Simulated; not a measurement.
Question: TiSe₂ (CdI2 type, P-3m1) is relaxed with the unnamed program at the r²SCAN level (PAW). What lattice parameters of the conventional cell result?

Answer: a = 3.560 Å, c = 6.318 Å.

Question: Give the free coordinates with the occupied sites.

Answer: In one choice of origin and axes:

```
atom  site  symmetry       x       y       z
----  ----  --------  ------  ------  ------
Ti      1a      -3m.  0.0000  0.0000  0.0000
Se      2d       3m.  0.3333  0.6667  0.2403
```

Question: Is it a metal or does it have a gap at this level?

Answer: No gap at this level.

Measured, for comparison: a (Å) 3.536 [temperature not stated; as given in Torbjörn Björkman, The Journal of Chemical Physics (2014), arXiv:1406.2436] against 3.560; c (Å) 5.996 [temperature not stated; as given in Torbjörn Björkman, The Journal of Chemical Physics (2014), arXiv:1406.2436] against 6.318. The calculation is for a static lattice.

The r²SCAN relaxation kept the symmetry of its start. No spin polarisation was allowed. A crystal of weakly bound layers computed without a dispersion correction: the cell and the soft elastic constants depend strongly on that. Scalar-relativistic: spin–orbit coupling is off unless named, which matters more the heavier the elements.

Potentials: the later of the program's two PAW sets.
